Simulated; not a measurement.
Results of PBEsol (plane waves, PAW) for chalcopyrite AgGaS₂.

Settings: plane-wave cutoff 520 eV, 8×8×8 k mesh, Fermi–Dirac smearing 0.01 eV, no spin polarisation, scalar-relativistic PAW data made under PBE.

Results at a series of volumes:

```tsv
V (Å³/atom)	E − E_lowest (meV/atom)
20.118	8.19
20.537	1.97
20.956	0.00
21.375	1.82
21.794	7.01
```

Problem. What bulk modulus B0 and pressure derivative B′ does a third-order Birch–Murnaghan fit give?

Solution. V0 = 20.956 Å³/atom, B0 = 72.3 GPa, B′ = 4.8 (fit to the energies at full precision).

Shape and atoms are relaxed at each volume.

Measured, for comparison: bulk modulus 67 GPa (temperature not stated, no zero-point or thermal correction, our sources range from 60.0 to 72.2; as tabulated in Toher et al. (2017), arXiv:1611.05714). Computed (rounded) less measured: bulk modulus not scored (sources differ). A static lattice is as a rule a little smaller and stiffer than an uncorrected measurement, which narrows the difference in the bulk modulus and would widen misses of the other sign.

Note: the bulk modulus comes from volumes at which shape and atoms were relaxed.

Computed values are for the static lattice.

The result took around 28 core-minutes (rough).
